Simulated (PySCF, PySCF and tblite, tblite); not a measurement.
# C₄H₆O₂: conformers and averaged spectra, part 2 of 2

PySCF and tblite. Atoms count from 0. The steps go on from the part before.

## 9. Couplings, conformer 1: B3LYP/pcJ-1

The job: settings as JSON, then the geometry in Å.

```
{"job": {"xc": "B3LYP", "basis": "pcJ-1", "kind": "j"}, "charge": 0, "multiplicity": 1}
O      1.458532    -0.393420    -1.233891
C      1.257369    -0.002481    -0.110733
O      2.249689     0.285539     0.741573
C     -0.080110     0.214207     0.487962
C     -1.175579     0.671936    -0.445298
C     -1.179805    -0.725364     0.052319
H      3.075086     0.112598     0.262820
H     -0.080852     0.579272     1.516466
H     -1.902534     1.381821    -0.043844
H     -0.879154     0.835644    -1.484374
H     -1.909254    -1.017276     0.811434
H     -0.887159    -1.511141    -0.648578
```

Log:

```text
coarse grid: 10240 points
cycle   1  E = -306.2483762933  dE =  1.028e+00  |g| = 9.930e-01  |ddm| = 2.825e+00
cycle   2  E = -305.8283222760  dE =  4.201e-01  |g| = 1.815e+00  |ddm| = 1.892e+00
cycle   3  E = -306.4026472630  dE = -5.743e-01  |g| = 3.467e-01  |ddm| = 1.429e+00
cycle   4  E = -306.4238467375  dE = -2.120e-02  |g| = 9.338e-02  |ddm| = 2.556e-01
cycle   5  E = -306.4250748783  dE = -1.228e-03  |g| = 2.821e-02  |ddm| = 5.859e-02
cycle   6  E = -306.4252464414  dE = -1.716e-04  |g| = 6.643e-03  |ddm| = 2.541e-02
cycle   7  E = -306.4252552049  dE = -8.764e-06  |g| = 1.574e-03  |ddm| = 5.641e-03
final grid: 99480 points
cycle   8  E = -306.4918088975  dE = -1.486e-04  |g| = 7.652e-03  |ddm| = 1.990e-02
cycle   9  E = -306.4917884196  dE =  2.048e-05  |g| = 1.254e-02  |ddm| = 1.369e-02
cycle  10  E = -306.4918194343  dE = -3.101e-05  |g| = 2.265e-03  |ddm| = 9.252e-03
cycle  11  E = -306.4918202018  dE = -7.675e-07  |g| = 9.057e-04  |ddm| = 1.933e-03
cycle  12  E = -306.4918203602  dE = -1.583e-07  |g| = 1.922e-04  |ddm| = 6.503e-04
cycle  13  E = -306.4918203661  dE = -5.968e-09  |g| = 2.361e-05  |ddm| = 1.080e-04
cycle  14  E = -306.4918203662  dE = -8.060e-11  |g| = 9.116e-06  |ddm| = 2.180e-05
converged SCF energy = -306.4918203662

Indirect spin-spin couplings (Hz)
  i      j    bonds     total        FC       PSO       DSO        SD
  0 O    1 C    1     29.729    16.501    13.343    -0.115         -
  0 O    3 C    2     -1.501    -2.922     1.392     0.028         -
  0 O    4 C    3     -1.089    -0.998    -0.095     0.004         -
  0 O    5 C    3     -1.065    -0.967    -0.103     0.004         -
  0 O    6 H    3      1.600    -0.750     2.356    -0.006         -
  0 O    7 H    3     -1.244    -1.707     0.117     0.346         -
  0 O    8 H    4     -0.226    -0.179    -0.257     0.209         -
  0 O   10 H    4     -0.229    -0.179    -0.260     0.210         -
  1 C    2 O    1     31.807    25.072     6.880    -0.146         -
  1 C    3 C    1     78.471    80.598    -2.493     0.366         -
  1 C    4 C    2     -1.446    -1.275    -0.213     0.042         -
  1 C    5 C    2     -1.466    -1.294    -0.215     0.042         -
  1 C    6 H    2     -6.249    -4.661    -1.213    -0.375         -
  1 C    7 H    2     -0.394    -0.047    -0.395     0.048         -
  1 C    8 H    3      3.333     3.328     0.289    -0.285         -
  1 C    9 H    3      5.939     6.118    -0.414     0.236         -
  1 C   10 H    3      3.327     3.321     0.290    -0.284         -
  1 C   11 H    3      5.933     6.103    -0.408     0.237         -
  2 O    3 C    2    -26.630   -26.981     0.364    -0.013         -
  2 O    4 C    3     -0.243    -0.266    -0.017     0.040         -
  2 O    5 C    3     -0.212    -0.236    -0.016     0.040         -
  2 O    6 H    1    -73.882   -63.439   -10.092    -0.351         -
  2 O    7 H    3     -0.954    -1.103     0.250    -0.102         -
  3 C    4 C    1     13.163    13.735    -0.791     0.219         -
  3 C    5 C    1     13.016    13.578    -0.782     0.219         -
  3 C    6 H    3     10.094    10.245     0.557    -0.708         -
  3 C    7 H    1    175.726   174.176     0.426     1.124         -
  3 C    8 H    2     -1.326    -1.436     0.325    -0.215         -
  3 C    9 H    2     -2.509    -2.692     0.364    -0.182         -
  3 C   10 H    2     -1.338    -1.449     0.325    -0.214         -
  3 C   11 H    2     -2.484    -2.667     0.365    -0.183         -
  4 C    5 C    1     17.738    19.318    -1.759     0.179         -
  4 C    6 H    4      0.349     0.394     0.410    -0.455         -
  4 C    7 H    2     -0.867    -0.984     0.408    -0.290         -
  4 C    8 H    1    171.498   170.048     0.651     0.799         -
  4 C    9 H    1    175.572   174.280     0.432     0.859         -
  4 C   10 H    2     -1.961    -1.903     0.310    -0.368         -
  4 C   11 H    2     -1.783    -1.735     0.261    -0.309         -
  5 C    6 H    4      0.325     0.369     0.409    -0.453         -
  5 C    7 H    2     -0.909    -1.028     0.408    -0.289         -
  5 C    8 H    2     -1.954    -1.896     0.310    -0.368         -
  5 C    9 H    2     -1.797    -1.748     0.260    -0.309         -
  5 C   10 H    1    171.509   170.061     0.649     0.799         -
  5 C   11 H    1    175.590   174.299     0.433     0.858         -
  6 H    7 H    4      0.578     0.765     2.598    -2.785         -
  7 H    8 H    3      9.018     9.065     0.134    -0.182         -
  7 H    9 H    3      5.133     5.159     2.573    -2.598         -
  7 H   10 H    3      9.066     9.113     0.129    -0.176         -
  7 H   11 H    3      5.099     5.125     2.570    -2.596         -
  8 H    9 H    2     -4.188    -4.319     3.060    -2.929         -
  8 H   10 H    3     10.280    10.383     0.386    -0.489         -
  8 H   11 H    3      7.889     7.960     2.694    -2.765         -
  9 H   10 H    3      7.922     7.993     2.694    -2.765         -
  9 H   11 H    3     11.260    11.331     0.030    -0.101         -
 10 H   11 H    2     -4.170    -4.301     3.060    -2.929         -
```

Wall time 23 s (1 thread of Arm Neoverse V2, shared host); peak memory 0.96 GiB.

This run: HOMO -7.85 eV, LUMO 0.02 eV; dipole 1.57 D.

## 10. Couplings, conformer 2: B3LYP/pcJ-1

The job: settings as JSON, then the geometry in Å.

```
{"job": {"xc": "B3LYP", "basis": "pcJ-1", "kind": "j"}, "charge": 0, "multiplicity": 1}
O      2.178878    -0.262776     1.205579
C      1.313304    -0.168996     0.374744
O      1.585103    -0.125293    -0.942767
C     -0.135024    -0.083978     0.669317
C     -1.022500     0.808926    -0.167139
C     -1.146085    -0.666074    -0.289872
H      2.548952    -0.183356    -1.020026
H     -0.338546    -0.152590     1.739311
H     -1.798986     1.363411     0.365253
H     -0.543890     1.351584    -0.985302
H     -2.012436    -1.162425     0.153886
H     -0.753115    -1.137939    -1.193015
```

Log:

```text
coarse grid: 10240 points
cycle   1  E = -306.2460236971  dE =  1.024e+00  |g| = 9.929e-01  |ddm| = 2.829e+00
cycle   2  E = -305.8383233731  dE =  4.077e-01  |g| = 1.798e+00  |ddm| = 1.890e+00
cycle   3  E = -306.4010940810  dE = -5.628e-01  |g| = 3.394e-01  |ddm| = 1.416e+00
cycle   4  E = -306.4214345752  dE = -2.034e-02  |g| = 9.446e-02  |ddm| = 2.692e-01
cycle   5  E = -306.4227384377  dE = -1.304e-03  |g| = 2.735e-02  |ddm| = 6.021e-02
cycle   6  E = -306.4228993758  dE = -1.609e-04  |g| = 6.272e-03  |ddm| = 2.451e-02
cycle   7  E = -306.4229069059  dE = -7.530e-06  |g| = 1.574e-03  |ddm| = 4.874e-03
final grid: 99480 points
cycle   8  E = -306.4901832727  dE = -1.487e-04  |g| = 7.562e-03  |ddm| = 1.815e-02
cycle   9  E = -306.4901618221  dE =  2.145e-05  |g| = 1.268e-02  |ddm| = 1.413e-02
cycle  10  E = -306.4901932603  dE = -3.144e-05  |g| = 2.282e-03  |ddm| = 9.833e-03
cycle  11  E = -306.4901940428  dE = -7.825e-07  |g| = 9.029e-04  |ddm| = 1.868e-03
cycle  12  E = -306.4901941960  dE = -1.532e-07  |g| = 1.615e-04  |ddm| = 5.757e-04
cycle  13  E = -306.4901942002  dE = -4.223e-09  |g| = 2.586e-05  |ddm| = 9.350e-05
cycle  14  E = -306.4901942004  dE = -1.114e-10  |g| = 6.946e-06  |ddm| = 2.321e-05
converged SCF energy = -306.4901942004

Indirect spin-spin couplings (Hz)
  i      j    bonds     total        FC       PSO       DSO        SD
  0 O    1 C    1     29.531    16.043    13.595    -0.107         -
  0 O    3 C    2     -3.998    -5.196     1.172     0.026         -
  0 O    4 C    3     -0.256    -0.349     0.042     0.050         -
  0 O    5 C    3     -0.277    -0.366     0.037     0.052         -
  0 O    6 H    3      1.568    -0.802     2.373    -0.002         -
  0 O    7 H    3     -0.288    -0.759     0.457     0.015         -
  0 O    9 H    4      0.216     0.065    -0.025     0.176         -
  0 O   11 H    4      0.260     0.080    -0.005     0.186         -
  1 C    2 O    1     31.671    25.284     6.539    -0.151         -
  1 C    3 C    1     79.726    81.798    -2.438     0.365         -
  1 C    4 C    2     -1.775    -1.605    -0.206     0.036         -
  1 C    5 C    2     -1.741    -1.579    -0.194     0.033         -
  1 C    6 H    2     -5.895    -4.369    -1.168    -0.358         -
  1 C    7 H    2      0.765     1.225    -0.563     0.103         -
  1 C    8 H    3      3.391     3.369     0.294    -0.271         -
  1 C    9 H    3      5.917     5.974    -0.259     0.202         -
  1 C   10 H    3      3.436     3.413     0.298    -0.276         -
  1 C   11 H    3      5.856     5.937    -0.267     0.186         -
  2 O    3 C    2    -19.904   -20.322     0.428    -0.010         -
  2 O    4 C    3     -0.955    -0.905    -0.037    -0.014         -
  2 O    5 C    3     -1.249    -1.207    -0.027    -0.015         -
  2 O    6 H    1    -77.841   -67.296   -10.168    -0.377         -
  2 O    7 H    3     -4.988    -5.095    -0.186     0.293         -
  3 C    4 C    1     11.285    11.814    -0.748     0.219         -
  3 C    5 C    1     11.824    12.382    -0.778     0.220         -
  3 C    6 H    3      6.986     7.119     0.591    -0.724         -
  3 C    7 H    1    176.875   175.391     0.370     1.114         -
  3 C    8 H    2     -1.577    -1.704     0.336    -0.209         -
  3 C    9 H    2     -2.382    -2.543     0.351    -0.190         -
  3 C   10 H    2     -1.514    -1.638     0.334    -0.210         -
  3 C   11 H    2     -2.480    -2.640     0.350    -0.190         -
  4 C    5 C    1     17.916    19.378    -1.642     0.180         -
  4 C    6 H    4      0.191     0.181     0.542    -0.532         -
  4 C    7 H    2     -1.195    -1.314     0.403    -0.283         -
  4 C    8 H    1    171.850   170.404     0.646     0.800         -
  4 C    9 H    1    174.594   173.247     0.485     0.862         -
  4 C   10 H    2     -1.873    -1.839     0.330    -0.363         -
  4 C   11 H    2     -1.854    -1.824     0.280    -0.310         -
  5 C    6 H    4      0.360     0.349     0.549    -0.539         -
  5 C    7 H    2     -0.964    -1.080     0.403    -0.287         -
  5 C    8 H    2     -1.862    -1.831     0.333    -0.364         -
  5 C    9 H    2     -1.811    -1.782     0.282    -0.311         -
  5 C   10 H    1    171.580   170.125     0.655     0.801         -
  5 C   11 H    1    174.773   173.428     0.481     0.864         -
  6 H    7 H    4      2.252     2.455     2.372    -2.574         -
  6 H    8 H    5     -0.283    -0.170     1.932    -2.045         -
  6 H   10 H    5     -0.256    -0.143     1.948    -2.061         -
  7 H    8 H    3      9.585     9.629     0.100    -0.144         -
  7 H    9 H    3      5.402     5.425     2.575    -2.598         -
  7 H   10 H    3      9.357     9.402     0.111    -0.156         -
  7 H   11 H    3      5.494     5.515     2.582    -2.604         -
  8 H    9 H    2     -4.679    -4.821     3.026    -2.884         -
  8 H   10 H    3     10.238    10.332     0.378    -0.472         -
  8 H   11 H    3      7.788     7.851     2.686    -2.749         -
  9 H   10 H    3      7.765     7.829     2.686    -2.749         -
  9 H   11 H    3     11.129    11.198     0.070    -0.139         -
 10 H   11 H    2     -4.751    -4.894     3.027    -2.884         -
```

It took 23 s on 1 thread of Arm Neoverse V2, shared host; peak memory 0.96 GiB.

In short: HOMO -7.63 eV, LUMO 0.02 eV; dipole 2.10 D.

## 11. Boltzmann average: properties at WP04/pcSseg-1 in chloroform

The job: settings as JSON, then the geometry in Å.

```
{"job": {"study": "conf", "smiles": "O=C(O)C1CC1", "search": {"seed": 8480, "n_embed": 90, "ff_keep": 18, "window": 3.0, "nmax": 8, "temps": [200, 250, 298.15, 350, 400], "t_ref": 298.15, "order": 0.002, "geom": true}, "level": {"nmr": {"xc": "WP04", "basis": "pcSseg-1", "solvent": "chloroform"}, "sp": {"xc": "PBE0", "basis": "def2-TZVP", "solvent": "chloroform"}, "j": {"xc": "B3LYP", "basis": "pcJ-1", "top": 4}}, "kind": "conf"}, "charge": 0, "multiplicity": 1}
O      1.458532    -0.393420    -1.233891
C      1.257369    -0.002481    -0.110733
O      2.249689     0.285539     0.741573
C     -0.080110     0.214207     0.487962
C     -1.175579     0.671936    -0.445298
C     -1.179805    -0.725364     0.052319
H      3.075086     0.112598     0.262820
H     -0.080852     0.579272     1.516466
H     -1.902534     1.381821    -0.043844
H     -0.879154     0.835644    -1.484374
H     -1.909254    -1.017276     0.811434
H     -0.887159    -1.511141    -0.648578
```

Log:

```text
conformer  sym    E(xTB)   E(DFT)   G(298.15 K)  weight  dipole/D
    1     Cs      0.000    0.000    0.000   0.8383    2.014
    2     Cs      0.520    0.840    0.975   0.1617    2.663

mean shielding (ppm) by class
class atoms           200 K      250 K   298.15 K      350 K      400 K
  0 O  0            -49.648    -51.296    -52.707    -54.005    -55.058
  1 C  1            -10.796    -10.711    -10.639    -10.572    -10.517
  2 O  2             110.38    111.164    111.834    112.451    112.951
  3 C  3            156.679     156.58    156.496    156.418    156.355
  4 C  4,5          158.248    158.297    158.338    158.376    158.407
  5 H  6             25.069     25.092     25.111     25.128     25.142
  6 H  7             29.922     29.929     29.935     29.941     29.945
  7 H  8,10          30.443     30.443     30.443     30.443     30.443
  8 H  9,11          30.455     30.448     30.443     30.437     30.433
```

The search (ETKDG and KDG, MMFF94s, GFN2-xTB) embedded 90 structures, kept 2 distinct ones after the force field and 2 after xTB; 2 were carried on (window 3.0 kcal/mol at the search's own energies). Energies: PBE0/def2-TZVP in chloroform with D3(BJ).

Conformer by conformer (298 K):

| no. | group | mirror pair | ΔE xTB | ΔE DFT | ΔG | weight (%) | μ (D) | O0–C1–O2–H6 (°) | O2–C1–C3–C4 (°) | A, B, C (GHz) |
| --- | --- | --- | --- | --- | --- | --- | --- | --- | --- | --- |
| 1 | Cs | no | 0.00 | 0.00 | 0.00 | 83.8 | 2.01 | 0 | 147 | 7.70, 2.74, 2.39 |
| 2 | Cs | no | 0.52 | 0.84 | 0.97 | 16.2 | 2.66 | 0 | -37 | 7.54, 2.79, 2.42 |

Energies in kcal/mol. ΔG holds xTB vibrations and rotation, symmetry numbers and mirror pairs.

Weights (%) by temperature:

| no. | 200 K | 250 K | 298 K | 350 K | 400 K |
| --- | --- | --- | --- | --- | --- |
| 1 | 91.7 | 87.4 | 83.8 | 80.5 | 77.8 |
| 2 | 8.3 | 12.6 | 16.2 | 19.5 | 22.2 |

Other ways of weighting, at the same temperature:

| scheme | 1 | 2 | mean μ (D) |
| --- | --- | --- | --- |
| DFT free energy | 84 | 16 | 2.12 |
| DFT energy, symmetry counted | 80 | 20 | 2.14 |
| DFT energy alone | 80 | 20 | 2.14 |
| xTB energy, symmetry counted | 71 | 29 | 2.20 |
| xTB free energy | 75 | 25 | 2.17 |
| lowest conformer only | 100 | 0 | 2.01 |
| equal weights | 50 | 50 | 2.34 |
| conformers found from three starts alone | 100 | 0 | 2.01 |

Shifts against references run at the same level (13C TMS 173.1, 1H TMS 31.55, 17O H2O 324.9 ppm of shielding), by class of atoms, at 298 K:

| atoms | environment | no. 1 | no. 2 | average | measured |
| --- | --- | --- | --- | --- | --- |
| C1 | carboxylic acid carbon | 184.1 | 182.1 | 183.8 | – |
| C3 | three-membered-ring carbon | 16.2 | 18.6 | 16.6 | 12.7 |
| C4, C5 | three-membered-ring carbon | 15.0 | 13.8 | 14.8 | 8.9 |
| H6 | hydrogen on an acid hydroxyl oxygen | 6.52 | 5.99 | 6.44 | – |
| H7 | hydrogen on a three-membered-ring carbon | 1.64 | 1.47 | 1.61 | 1.59 |
| H8, H10 | hydrogen on a three-membered-ring carbon | 1.10 | 1.11 | 1.10 | – |
| H9, H11 | hydrogen on a three-membered-ring carbon | 1.08 | 1.24 | 1.10 | – |
| O0 | carbonyl oxygen | 371.3 | 410.3 | 377.6 | – |
| O2 | acid hydroxyl oxygen | 216.1 | 197.5 | 213.1 | – |

Measured: solution, not stated per compound (mostly CDCl3 or CCl4); Pretsch, Buehlmann, Badertscher, Structure Determination of Organic Compounds, 4th ed. (2009).

Couplings (Hz, B3LYP/pcJ-1; one pair named for each class), from conformers that hold 100 % of the weight:

| pair | bonds | no. 1 | no. 2 | average |
| --- | --- | --- | --- | --- |
| C3–H7 | 1 | 175.7 | 176.9 | 175.9 |
| C4–H9 | 1 | 175.6 | 174.7 | 175.4 |
| C4–H8 | 1 | 171.5 | 171.7 | 171.5 |
| C1–C3 | 1 | 78.5 | 79.7 | 78.7 |
| O2–H6 | 1 | -73.9 | -77.8 | -74.5 |
| C1–O2 | 1 | 31.8 | 31.7 | 31.8 |
| O0–C1 | 1 | 29.7 | 29.5 | 29.7 |
| C4–C5 | 1 | 17.7 | 17.9 | 17.8 |
| O2–C3 | 2 | -26.6 | -19.9 | -25.5 |
| C1–H6 | 2 | -6.2 | -5.9 | -6.2 |
| H8–H9 | 2 | -4.2 | -4.7 | -4.3 |
| C3–H9 | 2 | -2.5 | -2.4 | -2.5 |
| C4–H10 | 2 | -2.0 | -1.9 | -1.9 |
| O0–C3 | 2 | -1.5 | -4.0 | -1.9 |
| C4–H11 | 2 | -1.8 | -1.8 | -1.8 |
| C3–H8 | 2 | -1.3 | -1.6 | -1.4 |
| H9–H11 | 3 | 11.3 | 11.1 | 11.2 |
| H8–H10 | 3 | 10.3 | 10.2 | 10.3 |
| C3–H6 | 3 | 10.1 | 7.0 | 9.6 |
| H7–H8 | 3 | 9.0 | 9.5 | 9.1 |
| H8–H11 | 3 | 7.9 | 7.8 | 7.9 |
| C1–H9 | 3 | 5.9 | 5.9 | 5.9 |
| H7–H9 | 3 | 5.1 | 5.5 | 5.2 |
| C1–H8 | 3 | 3.3 | 3.4 | 3.3 |
| H6–H7 | 4 | 0.6 | 2.2 | 0.8 |

Effective distances for nuclear Overhauser effects, ⟨r⁻⁶⟩^(−1/6) over all pairs of two classes (Å): H8···H9 2.06; H7···H8 2.53; H7···H9 3.12; H6···H7 3.49; H6···H9 4.09.

## 12. Results

What follows sums up all 2 parts.

| quantity | value |
| --- | --- |
| conformers | 2; the first in weight is no. 1 (Cs), 84 % at 298 K |
| root-mean-square dipole | 2.13 D |
| averaged 13C shifts (WP04/pcSseg-1 in chloroform) | 183.8, 16.6, 14.8 ppm |
| averaged 1H shifts (WP04/pcSseg-1 in chloroform) | 6.44, 1.61, 1.10, 1.10 ppm |

Conformer 1 leads with 84 % at 298 K, and its share goes from 92 % at 200 K to 78 % at 400 K. Among conformers over 5 %, H6 differs by 0.53 ppm, while the average moves by 0.07 ppm from 200 to 400 K. Against 2 measured 13C shifts the average misses by 4.9 ppm, the leading conformer alone by 4.8 ppm. Against 1 measured 1H shift the average misses by 0.02 ppm, the leading conformer alone by 0.05 ppm. Vibration is missing from the shifts, so part of that gap is not the functional's. Protons on O, N, S or Se exchange and bind to solvent, so their values hold for the lone molecule only.
